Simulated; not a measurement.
In DFT-PBEsol with PAW potentials, TiSi2 in the orthorhombic phase (Fddd; Ti on 8b, Si on 16f) relaxes to a = 4.756 Å, b = 8.177 Å, c = 8.508 Å. Its formation energy from the elements is -0.67 eV/atom, with no fitted shifts.

Electronic character: metallic (no gap).

An equation-of-state fit gives a bulk modulus of 151 GPa. The elastic constants imply a Debye temperature near 739 K. The highest mode at Γ lies at 440 cm⁻¹.

Measured, for comparison: ΔH_f (eV/atom) -0.59 [room temperature; 298 K; as given in Amanda Wang, Ryan Kingsbury, Matthew McDermott et al., Scientific Reports (2021), doi:10.1038/s41598-021-94550-5] against -0.67. The calculation is for a static lattice.

The PBEsol relaxation kept the symmetry of its start; of distortions, only those at the zone centre were tested. No spin polarisation was allowed. As this level gives no gap, shear constants depend on the k-mesh and smearing (Fermi–Dirac, 0.1 eV here). As this level gives no gap, phonon frequencies hold no LO–TO term and depend on the k-mesh and smearing (Fermi–Dirac, 0.1 eV here). The references are the lowest solids computed at this level, not always the standard phases.

Potentials: the earlier of the program's two PAW sets. The files were generated under PBE; for other functionals the program regenerates the frozen cores, and for LDA and PBEsol the local potential too.
